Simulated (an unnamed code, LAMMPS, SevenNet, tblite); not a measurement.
# How well does each level of theory give the equilibrium lattice constant a of cuprite Ag2O?

Reference value: 4.745 Å (measured, 15 K, no zero-point or thermal correction; as tabulated in Gupta et al. (2014), arXiv:1311.4701).

```
level (code)                                  value (Å)  difference (%)
--------------------------------------------  ---------  --------------
ionic model woodley1999 (rigid ions, LAMMPS)      4.720           -0.53
IPEA1-xTB (tblite)                                4.828           +1.75
SevenNet-l3i5 (SevenNet)                          4.843           +2.07
LDA (unnamed code)                                      4.637           -2.28
PBE (unnamed code)                                      4.812           +1.41
```

Leaving aside ionic model woodley1999, IPEA1-xTB, which can be fitted to such values or carry a doubt: The best agreement in this table is that of PBE (+1.41 %). LDA (-2.28 %) misses by most. Every level misses the reference by more than 0.5 %. Of the three not set aside, even the nearest is off by 1.41 %.

The reference has no zero-point or thermal correction, while the calculations are for a static lattice, so the differences are not the levels' errors alone. In most solids the static lattice is a little smaller than the measured one, but Ag2O shrinks on heating, so that rule need not hold here.  IPEA1-xTB: this parameter set was refitted to ionisation energies, not structures. IPEA1-xTB and PBE both close the gap of the solid, which is a semiconductor. IPEA1-xTB: the run uses a supercell at the zone centre in place of a k mesh. The unnamed code's density-functional and Hartree–Fock values are scalar-relativistic unless marked +SOC, with PAW data made under PBE.

Empirical potentials (ionic model woodley1999) are fitted to chosen data, which need not cover the solid at hand: agreement can be built in, and what lay outside the fit can be far off. Machine-learned potentials (SevenNet-l3i5) are trained on DFT data, which may include these solids.

Differences are worked out from the printed values.

The unnamed code is a program for electronic structure.
